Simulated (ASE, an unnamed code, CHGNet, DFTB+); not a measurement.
## How well does each level of theory give the cohesive energy of fcc Ag?

Reference value: 2.97 ± 0.008 eV/atom (measured, from 0 K enthalpies of formation; zero-point vibration energy (9/8 kB θD) added; as tabulated in Csonka et al. (2009), arXiv:0903.4037).

Task: What do EMT, GFN1-xTB, CHGNet 0.3.0, LDA, PBE, r²SCAN+rVV10, PBE0 give, and how far is each from the reference?

Result: 
```
level (code)           value (eV/atom)  cell (Å³/atom)  error (eV/atom)
---------------------  ---------------  --------------  ---------------
EMT (ASE)                         2.96           16.77            -0.01
GFN1-xTB (DFTB+)                  3.42           18.55            +0.45
CHGNet 0.3.0 (CHGNet)             2.28           17.99            -0.69
LDA (unnamed code)                      3.64           16.01            +0.67
PBE (unnamed code)                      2.53           17.83            -0.44
r²SCAN+rVV10 (unnamed code)             3.17           16.93            +0.20
PBE0 (unnamed code)                     2.38           17.70            -0.59
```

Leaving aside EMT, GFN1-xTB, CHGNet 0.3.0, which can be fitted to such values or carry a doubt: Closest of these to the reference: r²SCAN+rVV10 (+0.20 eV/atom). LDA (+0.67 eV/atom) lies farthest from it. None of these four density functionals lands within 0.1 eV/atom.

GFN1-xTB: the free atoms are run in the same model without spin. GFN1-xTB: the method was fitted mainly to molecules. CHGNet 0.3.0: free atoms can lie outside what these potentials were trained on. CHGNet 0.3.0: the energies of CHGNet 0.3.0 hold corrections fitted to measured formation enthalpies. Each level is taken at its own relaxed cell. Cutoffs and k meshes differ between the levels. The unnamed code's density-functional and Hartree–Fock values are scalar-relativistic unless marked +SOC, with PAW data made under PBE.

Empirical potentials (EMT) are fitted to chosen data, which need not cover the solid at hand: agreement can be built in, and what lay outside the fit can be far off. Machine-learned potentials (CHGNet 0.3.0) are trained on DFT data, which may include these solids.

Differences are worked out from the printed values.

The unnamed code is an electronic-structure program.
